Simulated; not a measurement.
**CHSi2 (doublet): PBE, r2SCAN, PBE0, B3LYP, wB97M-V, B2PLYP, RPA-PBE over vertical spin and charge gaps, cc-pVTZ**

Aim: run CHSi2 (doublet) with these functionals over vertical spin and charge gaps, and hold them against the top wave-function level at the same points.

Program: an electronic-structure code, Gaussian basis. Level of theory: cc-pVTZ, all electrons in the functionals, frozen cores in the correlation of double hybrids and RPA. These are calculated values, not measurements.

To be run: PBE, r2SCAN, PBE0, B3LYP, wB97M-V, B2PLYP, RPA-PBE, at charge 0, doublet; charge 0, quartet; charge 1, singlet; charge 1, triplet.

5 further runs of the same task are left out: 5 set aside as unsound or not needed.

### Step 1. What is computed

The geometry is a PBE0/def2-TZVP stationary point (not a proven minimum).

4 atoms, charge 0, spin multiplicity 2.

Atoms are counted from 1 here; the program's logs count them from 0.

Bond lengths: C1–Si2 1.725 Å, C1–Si3 1.746 Å, Si2–Si3 2.432 Å, Si2–H4 1.504 Å. Angles: Si2–C1–Si3 89.0°, C1–Si2–Si3 45.9°, C1–Si2–H4 124.2°, Si3–Si2–H4 170.0°, C1–Si3–Si2 45.2°.

Coordinates:

```xyz
4
charge 0, multiplicity 2
C     0.0000   -1.0197   -0.0221
Si    0.0000    0.2245    1.1730
Si    0.0000    0.2126   -1.2589
H     0.0000   -0.0288    2.6552
```

No dispersion term is added; wB97M-V holds VV10 nonlocal correlation. B3LYP takes the VWN-RPA correlation.

The geometry shown and the zero of energy belong to the point charge 0, doublet. The yardstick, UCCSD(T), and other wave-function levels (R restricted, U unrestricted, valence and pair active spaces) come from earlier runs.

### Step 2. PBE, charge 0, doublet

in.yaml reads:

```yaml
crystal:
  periodic: [false, false, false]
  atoms:
    - {symbol: C, position_ang: [0.000000, -1.019685, -0.022090]}
    - {symbol: Si, position_ang: [0.000000, 0.224506, 1.173019]}
    - {symbol: Si, position_ang: [0.000000, 0.212592, -1.258864]}
    - {symbol: H, position_ang: [0.000000, -0.028750, 2.655246]}
basis:
  gaussian: {orbitals: cc-pVTZ}
magnetization: {spin_polarized: true, initial_magnetization: 1}
hamiltonian: {xc: {name: PBE}}
output: {orbitals: {seedname: orbitals}}
```

Command:

```sh
$ dft run in.yaml --threads 2 --pin off --events-out ev --progress --plain --max-ram 24576MiB --backend cuda --devices 0, --max-vram 18GiB
```

Standard output, cut to the lines that bear on the results:

```text
Functional definition: PBE
  name "PBE"
  cite "Perdew, Burke & Ernzerhof, Phys. Rev. Lett. 77, 3865 (1996) doi:10.1103/PhysRevLett.77.3865"
  parent pbe
[...]
774 factors; their error is unknown
[...]
mean field -16795.33826472 eV, -617.2172969391 hartree, gradient 6.6e-5 eV, S^2 0.765108; 3 other end points of the search recorded, 0 dependent functions left out
reference -16795.33829385 eV, -617.2172980099 hartree; 18, 17 occupied and 94, 95 virtual orbitals, 774 factors
Total energy: -16795.33829385 eV, -617.2172980099 hartree
```

It took 3.5 s on 1 × H100 (card shared with other runs) with 2 threads of AMD EPYC 7R13, shared host; peak host memory 0.78 GiB.

From the report: ⟨S²⟩ of the determinant 0.765 (pure doublet: 0.75).

### Step 3. PBE, charge 0, quartet

in.yaml, as its differences from that of step 2:

```diff
@@ -9,3 +9,3 @@
   gaussian: {orbitals: cc-pVTZ}
-magnetization: {spin_polarized: true, initial_magnetization: 1}
+magnetization: {spin_polarized: true, initial_magnetization: 3}
 hamiltonian: {xc: {name: PBE}}
```

Launched as before.

Standard output, cut to the lines that bear on the results:

```text
Functional definition: PBE
  name "PBE"
  cite "Perdew, Burke & Ernzerhof, Phys. Rev. Lett. 77, 3865 (1996) doi:10.1103/PhysRevLett.77.3865"
  parent pbe
[...]
774 factors; their error is unknown
[...]
mean field -16792.89921297 eV, -617.1276634408 hartree, gradient 6.1e-6 eV, S^2 3.770926; 13 other end points of the search recorded, 0 dependent functions left out
reference -16792.89924511 eV, -617.1276646218 hartree; 19, 16 occupied and 93, 96 virtual orbitals, 774 factors
Total energy: -16792.89924511 eV, -617.1276646218 hartree
```

Wall time 19 s (1 × H100 (card shared with other runs) with 2 threads of AMD EPYC 7R13, shared host); peak host memory 0.78 GiB.

From the report: ⟨S²⟩ of the determinant 3.771 (pure quartet: 3.75).

From charge 0, doublet: +235.3 kJ/mol.

### Step 4. PBE, charge 1, singlet

in.yaml, as its differences from that of step 3:

```diff
@@ -9,3 +9,4 @@
   gaussian: {orbitals: cc-pVTZ}
-magnetization: {spin_polarized: true, initial_magnetization: 3}
+total_charge: 1
+magnetization: {spin_polarized: true, initial_magnetization: 0}
 hamiltonian: {xc: {name: PBE}}
```

Command:

```sh
$ dft run in.yaml --threads 1 --pin off --events-out ev --progress --plain --max-ram 4096MiB --backend cpu
```

Standard output, cut to the lines that bear on the results:

```text
Functional definition: PBE
  name "PBE"
  cite "Perdew, Burke & Ernzerhof, Phys. Rev. Lett. 77, 3865 (1996) doi:10.1103/PhysRevLett.77.3865"
  parent pbe
[...]
774 factors; their error is unknown
[...]
mean field -16787.26629731 eV, -616.9206576083 hartree, gradient 3.5e-6 eV, S^2 0.097458; 7 other end points of the search recorded, 0 dependent functions left out
reference -16787.26633021 eV, -616.9206588173 hartree; 17, 17 occupied and 95, 95 virtual orbitals, 774 factors
Total energy: -16787.26633021 eV, -616.9206588173 hartree
```

It took 14 s on 1 thread of AMD EPYC 7R13, shared host; peak memory 0.25 GiB.

From the report: ⟨S²⟩ of the determinant 0.097 (pure singlet: 0.00).

From charge 0, doublet: +778.8 kJ/mol.

### Step 5. PBE, charge 1, triplet

in.yaml, as its differences from that of step 4:

```diff
@@ -10,3 +10,3 @@
 total_charge: 1
-magnetization: {spin_polarized: true, initial_magnetization: 0}
+magnetization: {spin_polarized: true, initial_magnetization: 2}
 hamiltonian: {xc: {name: PBE}}
```

Command:

```sh
$ dft run in.yaml --threads 2 --pin off --events-out ev --progress --plain --max-ram 24576MiB --backend cuda --devices 0, --max-vram 18GiB
```

Standard output, cut to the lines that bear on the results:

```text
Functional definition: PBE
  name "PBE"
  cite "Perdew, Burke & Ernzerhof, Phys. Rev. Lett. 77, 3865 (1996) doi:10.1103/PhysRevLett.77.3865"
  parent pbe
[...]
774 factors; their error is unknown
[...]
mean field -16786.53121714 eV, -616.8936439104 hartree, gradient 1.5e-5 eV, S^2 2.015907; 4 other end points of the search recorded, 0 dependent functions left out
reference -16786.53125083 eV, -616.8936451484 hartree; 18, 16 occupied and 94, 96 virtual orbitals, 774 factors
Total energy: -16786.53125083 eV, -616.8936451484 hartree
```

Wall time 1.8 s (1 × H100 (card shared with other runs) with 2 threads of AMD EPYC 7R13, shared host); peak host memory 0.77 GiB.

From the report: ⟨S²⟩ of the determinant 2.016 (pure triplet: 2.00).

From charge 0, doublet: +849.8 kJ/mol.

### Step 6. r2SCAN, charge 0, doublet

in.yaml, as its differences from that of step 5:

```diff
@@ -9,5 +9,4 @@
   gaussian: {orbitals: cc-pVTZ}
-total_charge: 1
-magnetization: {spin_polarized: true, initial_magnetization: 2}
-hamiltonian: {xc: {name: PBE}}
-output: {orbitals: {seedname: orbitals}}
+magnetization: {spin_polarized: true, initial_magnetization: 1}
+hamiltonian: {xc: {name: r2SCAN}}
+output: {forces: true}
```

Same command.

Standard output:

```text
Functional definition: r2SCAN
  name "r2SCAN"
  cite "Furness, Kaplan, Ning, Perdew & Sun, J. Phys. Chem. Lett. 11, 8208 (2020) doi:10.1021/acs.jpclett.0c02405"
  cite "Furness, Kaplan, Ning, Perdew & Sun, J. Phys. Chem. Lett. 11, 9248 (2020) doi:10.1021/acs.jpclett.0c03077"
  parent r2scan
  parameter k0 = 0.174
  parameter k1 = 0.065
  parameter a1 = 4.9479
  exchange = r2scan_x(k0 = k0, k1 = k1, a1 = a1)
  correlation = r2scan_c
774 factors; their error is unknown
mean field evaluation 1: about -16787.2854 eV, gradient 5.3e1 eV
mean field evaluation 2: about -16695.0115 eV, gradient 9.0e1 eV
mean field evaluation 4: about -16802.0366 eV, gradient 8.7e0 eV
mean field evaluation 8: about -16802.6309 eV, gradient 3.2e-1 eV
mean field evaluation 16: about -16802.5884 eV, gradient 3.6e-3 eV
mean field -16802.58837890 eV, -617.4837337213 hartree, gradient 4.2e-5 eV, S^2 0.786882; 0 other end points of the search recorded, 0 dependent functions left out
the calculation of the forces begins
reference -16802.58838994 eV, -617.4837341268 hartree; 18, 17 occupied and 94, 95 virtual orbitals, 774 factors
Total energy: -16802.58838994 eV, -617.4837341268 hartree
Atom 0 at     0.000000    -1.019685    -0.022090 Å, force     0.000000    -0.368568     0.013525 eV/Å
Atom 1 at     0.000000     0.224506     1.173019 Å, force     0.000000     0.172400     0.185871 eV/Å
Atom 2 at     0.000000     0.212592    -1.258864 Å, force    -0.000000     0.193499    -0.247816 eV/Å
Atom 3 at     0.000000    -0.028750     2.655246 Å, force    -0.000000     0.002668     0.048420 eV/Å
Dipole moment:     0.000000     0.228890     0.127553 e Å
```

Run time: 7.5 s. Hardware: 1 × H100 (card shared with other runs) with 2 threads of AMD EPYC 7R13, shared host; peak host memory 0.79 GiB.

From the report: ⟨S²⟩ of the determinant 0.787 (pure doublet: 0.75).

### Step 7. r2SCAN, charge 0, quartet

in.yaml, as its differences from that of step 6:

```diff
@@ -9,4 +9,3 @@
   gaussian: {orbitals: cc-pVTZ}
-magnetization: {spin_polarized: true, initial_magnetization: 1}
+magnetization: {spin_polarized: true, initial_magnetization: 3}
 hamiltonian: {xc: {name: r2SCAN}}
-output: {forces: true}
```

The command is unchanged.

Standard output, cut to the lines that bear on the results:

```text
Functional definition: r2SCAN
  name "r2SCAN"
  cite "Furness, Kaplan, Ning, Perdew & Sun, J. Phys. Chem. Lett. 11, 8208 (2020) doi:10.1021/acs.jpclett.0c02405"
  cite "Furness, Kaplan, Ning, Perdew & Sun, J. Phys. Chem. Lett. 11, 9248 (2020) doi:10.1021/acs.jpclett.0c03077"
  parent r2scan
[...]
774 factors; their error is unknown
[...]
mean field -16800.27032630 eV, -617.3985468593 hartree, gradient 2.8e-6 eV, S^2 3.810303; 15 other end points of the search recorded, 0 dependent functions left out
reference -16800.27033789 eV, -617.3985472853 hartree; 19, 16 occupied and 93, 96 virtual orbitals, 774 factors
Total energy: -16800.27033789 eV, -617.3985472853 hartree
```

Wall time 8 s (1 × H100 (card shared with other runs) with 2 threads of AMD EPYC 7R13, shared host); peak host memory 0.81 GiB.

From the report: ⟨S²⟩ of the determinant 3.810 (pure quartet: 3.75).

From charge 0, doublet: +223.7 kJ/mol.

### Step 8. r2SCAN, charge 1, singlet

in.yaml, as its differences from that of step 7:

```diff
@@ -9,3 +9,4 @@
   gaussian: {orbitals: cc-pVTZ}
-magnetization: {spin_polarized: true, initial_magnetization: 3}
+total_charge: 1
+magnetization: {spin_polarized: true, initial_magnetization: 0}
 hamiltonian: {xc: {name: r2SCAN}}
```

Command:

```sh
$ dft run in.yaml --threads 1 --pin off --events-out ev --progress --plain --max-ram 4096MiB --backend cpu
```

Standard output, cut to the lines that bear on the results:

```text
Functional definition: r2SCAN
  name "r2SCAN"
  cite "Furness, Kaplan, Ning, Perdew & Sun, J. Phys. Chem. Lett. 11, 8208 (2020) doi:10.1021/acs.jpclett.0c02405"
  cite "Furness, Kaplan, Ning, Perdew & Sun, J. Phys. Chem. Lett. 11, 9248 (2020) doi:10.1021/acs.jpclett.0c03077"
  parent r2scan
[...]
774 factors; their error is unknown
[...]
mean field -16794.36140583 eV, -617.1813980373 hartree, gradient 1.8e-5 eV, S^2 0.354685; 7 other end points of the search recorded, 0 dependent functions left out
reference -16794.36141754 eV, -617.1813984675 hartree; 17, 17 occupied and 95, 95 virtual orbitals, 774 factors
Total energy: -16794.36141754 eV, -617.1813984675 hartree
```

It took 21 s on 1 thread of AMD EPYC 7R13, shared host; peak memory 0.29 GiB.

From the report: ⟨S²⟩ of the determinant 0.355 (pure singlet: 0.00).

From charge 0, doublet: +793.8 kJ/mol.

### Step 9. r2SCAN, charge 1, triplet

in.yaml, as its differences from that of step 8:

```diff
@@ -10,3 +10,3 @@
 total_charge: 1
-magnetization: {spin_polarized: true, initial_magnetization: 0}
+magnetization: {spin_polarized: true, initial_magnetization: 2}
 hamiltonian: {xc: {name: r2SCAN}}
```

Command:

```sh
$ dft run in.yaml --threads 2 --pin off --events-out ev --progress --plain --max-ram 24576MiB --backend cuda --devices 0, --max-vram 18GiB
```

Standard output, cut to the lines that bear on the results:

```text
Functional definition: r2SCAN
  name "r2SCAN"
  cite "Furness, Kaplan, Ning, Perdew & Sun, J. Phys. Chem. Lett. 11, 8208 (2020) doi:10.1021/acs.jpclett.0c02405"
  cite "Furness, Kaplan, Ning, Perdew & Sun, J. Phys. Chem. Lett. 11, 9248 (2020) doi:10.1021/acs.jpclett.0c03077"
  parent r2scan
[...]
774 factors; their error is unknown
[...]
mean field -16793.82624905 eV, -617.1617313885 hartree, gradient 5.6e-5 eV, S^2 2.042340; 3 other end points of the search recorded, 0 dependent functions left out
reference -16793.82626109 eV, -617.1617318307 hartree; 18, 16 occupied and 94, 96 virtual orbitals, 774 factors
Total energy: -16793.82626109 eV, -617.1617318307 hartree
```

It took 2.4 s on 1 × H100 (card shared with other runs) with 2 threads of AMD EPYC 7R13, shared host; peak host memory 0.8 GiB.

From the report: ⟨S²⟩ of the determinant 2.042 (pure triplet: 2.00).

From charge 0, doublet: +845.4 kJ/mol.

### Step 10. PBE0, charge 0, doublet

in.yaml, as its differences from that of step 9:

```diff
@@ -9,4 +9,4 @@
   gaussian: {orbitals: cc-pVTZ}
-total_charge: 1
-magnetization: {spin_polarized: true, initial_magnetization: 2}
-hamiltonian: {xc: {name: r2SCAN}}
+magnetization: {spin_polarized: true, initial_magnetization: 1}
+hamiltonian: {xc: {name: PBE0}}
+output: {forces: true, orbitals: {seedname: orbitals}}
```

Same command.

Standard output, cut to the lines that bear on the results:

```text
Functional definition: PBE0
  name "PBE0"
  cite "Adamo & Barone, J. Chem. Phys. 110, 6158 (1999) doi:10.1063/1.478522"
  cite "Perdew, Burke & Ernzerhof, Phys. Rev. Lett. 77, 3865 (1996) doi:10.1103/PhysRevLett.77.3865"
  parent pbe
[...]
801 factors; their error is unknown
[...]
mean field -16796.67476751 eV, -617.2664125110 hartree, gradient 4.3e-5 eV, S^2 0.783861; 0 other end points of the search recorded, 0 dependent functions left out
[...]
Total energy: -16796.67478965 eV, -617.2664133246 hartree
Atom 0 at     0.000000    -1.019685    -0.022090 Å, force    -0.000000    -0.248300    -0.012679 eV/Å
Atom 1 at     0.000000     0.224506     1.173019 Å, force    -0.000000     0.142258     0.129142 eV/Å
Atom 2 at     0.000000     0.212592    -1.258864 Å, force     0.000000     0.113762    -0.151747 eV/Å
Atom 3 at     0.000000    -0.028750     2.655246 Å, force     0.000000    -0.007720     0.035284 eV/Å
Dipole moment:     0.000000     0.241047     0.112310 e Å
```

It took 3.7 s on 1 × H100 (card shared with other runs) with 2 threads of AMD EPYC 7R13, shared host; peak host memory 0.79 GiB.

From the report: ⟨S²⟩ of the determinant 0.784 (pure doublet: 0.75).

The fields below are evaluated on a grid from the run's orbitals.

Frontier orbitals at PBE0/cc-pVTZ (alpha spin), with the share of their density that lies nearest to each atom:

```csv
orbital,energy (eV),lies on
HOMO,-6.18,Si2 47 %; C1 34 %; H4 13 %
LUMO,-2.28,"Si2, Si3 about 41 % each; H4 13 %"
```

ELF in a plane through or near 4 of the atoms.

Ten even steps from ' ' (0.00) to '@' (1.00):
```
                                                        
                                                        
                ....::------..                          
                ::==++****++--::                        
              ::++**##%%%%##**==::                      
            ..::**##%%%%%%%%##++::                      
            ..--##%%%%--==%%%%##==....--****==..        
      ......::==%%%%####--**@@##==::++##@@@@%%==        
    --++**++====**%%%%==--##%%++--**@@@@@@@@@@##--      
  ..**%%%%##==..::==%%****##......##@@@@@@@@@@%%==      
  ==%%@@@@%%--==##==..****--**++##--@@@@@@@@@@%%==      
..==@@@@@@%%--++##**..++**::**####--@@@@@@@@@@%%--      
..==@@@@@@@@**::--..::++****::::..++##%%%%%%##--        
  --@@@@@@@@@@##====++++**%%%%####**++++====--          
  ..##@@@@@@@@@@@@##++--++##@@@@@@##++::                
    ++%%@@@@@@@@%%**==::--**@@@@@@##==..                
      --**%%%%%%++--..  ..==######++--..                
        ..==++==::..      ::==++++--..                  
                              ..                        
                                                        
```
The map spans 9.2 Å across and 6.9 Å up, centred on the molecule. Atoms in the plane (x, y in Å): C1 (-0.7, 0.8), Si2 (0.6, -0.4), Si3 (-1.9, -0.5), H4 (2.0, 0.0).

log10 of the density (e/Å³) in the same plane.

Ten even steps from ' ' (-4.0) to '@' (1.8):
```
                  ............                          
              ......::::::::......                      
          ....::::------------::::....                  
          ..::::------======----::::......              
      ....::::--====++++++++====----::::::....          
    ....::::----==++++****++++====------::::::..        
  ....::::--====++****####****++++======------::....    
....::----====++++**##@@%%##**++++++++======--::::..    
..::----====++++****########******++****++++==--::..    
..::--====++++********####****##**********++==--::..    
::::--==++++**##@@%%********%%@@@@********++==--::::    
::::--==++****%%@@%%********%%@@%%********++==--::..    
::::--==++++****##****++++****##****++++++==--::::..    
::::--====++********++++++++******++++++==----::....    
..::----==++++++++++++==++++++++++======--::::....      
..::::----============================--::::....        
  ..::::------------------------------::::....          
    ..::::::----------------------::::::....            
      ......::::::::::::::::::::::::....                
          ..................::::........                
```
The map spans 9.2 Å across and 6.9 Å up, centred on the molecule. Atoms in the plane (x, y in Å): C1 (-0.7, 0.8), Si2 (0.6, -0.4), Si3 (-1.9, -0.5), H4 (2.0, 0.0).

On the surface of density 0.002 e/bohr³ the electrostatic potential runs from -1.03 V near C1 to 1.60 V near Si2.

The spin density lies nearest to C1 42 %; Si2 37 %; Si3 12 % (beta excess); H4 10 %.

### Step 11. PBE0, charge 0, quartet

in.yaml, as its differences from that of step 10:

```diff
@@ -9,4 +9,4 @@
   gaussian: {orbitals: cc-pVTZ}
-magnetization: {spin_polarized: true, initial_magnetization: 1}
+magnetization: {spin_polarized: true, initial_magnetization: 3}
 hamiltonian: {xc: {name: PBE0}}
-output: {forces: true, orbitals: {seedname: orbitals}}
+output: {orbitals: {seedname: orbitals}}
```

Same command.

Standard output, cut to the lines that bear on the results:

```text
Functional definition: PBE0
  name "PBE0"
  cite "Adamo & Barone, J. Chem. Phys. 110, 6158 (1999) doi:10.1063/1.478522"
  cite "Perdew, Burke & Ernzerhof, Phys. Rev. Lett. 77, 3865 (1996) doi:10.1103/PhysRevLett.77.3865"
  parent pbe
[...]
801 factors; their error is unknown
[...]
mean field -16794.16564059 eV, -617.1742037974 hartree, gradient 2.8e-6 eV, S^2 3.799632; 5 other end points of the search recorded, 0 dependent functions left out
reference -16794.16566503 eV, -617.1742046955 hartree; 19, 16 occupied and 93, 96 virtual orbitals, 801 factors
Total energy: -16794.16566503 eV, -617.1742046955 hartree
```

Run time: 3.6 s. Hardware: 1 × H100 (card shared with other runs) with 2 threads of AMD EPYC 7R13, shared host; peak host memory 0.79 GiB.

From the report: ⟨S²⟩ of the determinant 3.800 (pure quartet: 3.75).

From charge 0, doublet: +242.1 kJ/mol.

### Step 12. PBE0, charge 1, singlet

in.yaml, as its differences from that of step 11:

```diff
@@ -9,3 +9,4 @@
   gaussian: {orbitals: cc-pVTZ}
-magnetization: {spin_polarized: true, initial_magnetization: 3}
+total_charge: 1
+magnetization: {spin_polarized: true, initial_magnetization: 0}
 hamiltonian: {xc: {name: PBE0}}
```

Command:

```sh
$ dft run in.yaml --threads 1 --pin off --events-out ev --progress --plain --max-ram 4096MiB --backend cpu
```

Standard output, cut to the lines that bear on the results:

```text
Functional definition: PBE0
  name "PBE0"
  cite "Adamo & Barone, J. Chem. Phys. 110, 6158 (1999) doi:10.1063/1.478522"
  cite "Perdew, Burke & Ernzerhof, Phys. Rev. Lett. 77, 3865 (1996) doi:10.1103/PhysRevLett.77.3865"
  parent pbe
[...]
801 factors; their error is unknown
[...]
mean field -16788.47537093 eV, -616.9650902443 hartree, gradient 3.0e-5 eV, S^2 0.234245; 5 other end points of the search recorded, 0 dependent functions left out
reference -16788.47539568 eV, -616.9650911538 hartree; 17, 17 occupied and 95, 95 virtual orbitals, 801 factors
Total energy: -16788.47539568 eV, -616.9650911538 hartree
```

Wall time 10 s (1 thread of AMD EPYC 7R13, shared host); peak memory 0.32 GiB.

From the report: ⟨S²⟩ of the determinant 0.234 (pure singlet: 0.00).

From charge 0, doublet: +791.1 kJ/mol.

### Step 13. PBE0, charge 1, triplet

in.yaml, as its differences from that of step 12:

```diff
@@ -10,3 +10,3 @@
 total_charge: 1
-magnetization: {spin_polarized: true, initial_magnetization: 0}
+magnetization: {spin_polarized: true, initial_magnetization: 2}
 hamiltonian: {xc: {name: PBE0}}
```

Command:

```sh
$ dft run in.yaml --threads 2 --pin off --events-out ev --progress --plain --max-ram 24576MiB --backend cuda --devices 0, --max-vram 18GiB
```

Standard output, cut to the lines that bear on the results:

```text
Functional definition: PBE0
  name "PBE0"
  cite "Adamo & Barone, J. Chem. Phys. 110, 6158 (1999) doi:10.1063/1.478522"
  cite "Perdew, Burke & Ernzerhof, Phys. Rev. Lett. 77, 3865 (1996) doi:10.1103/PhysRevLett.77.3865"
  parent pbe
[...]
801 factors; their error is unknown
[...]
mean field -16787.83221664 eV, -616.9414547601 hartree, gradient 1.1e-5 eV, S^2 2.035885; 1 other end points of the search recorded, 0 dependent functions left out
reference -16787.83224185 eV, -616.9414556865 hartree; 18, 16 occupied and 94, 96 virtual orbitals, 801 factors
Total energy: -16787.83224185 eV, -616.9414556865 hartree
```

Run time: 2.7 s. Hardware: 1 × H100 (card shared with other runs) with 2 threads of AMD EPYC 7R13, shared host; peak host memory 0.79 GiB.

From the report: ⟨S²⟩ of the determinant 2.036 (pure triplet: 2.00).

From charge 0, doublet: +853.2 kJ/mol.

(Continued in part 2 of 3.)
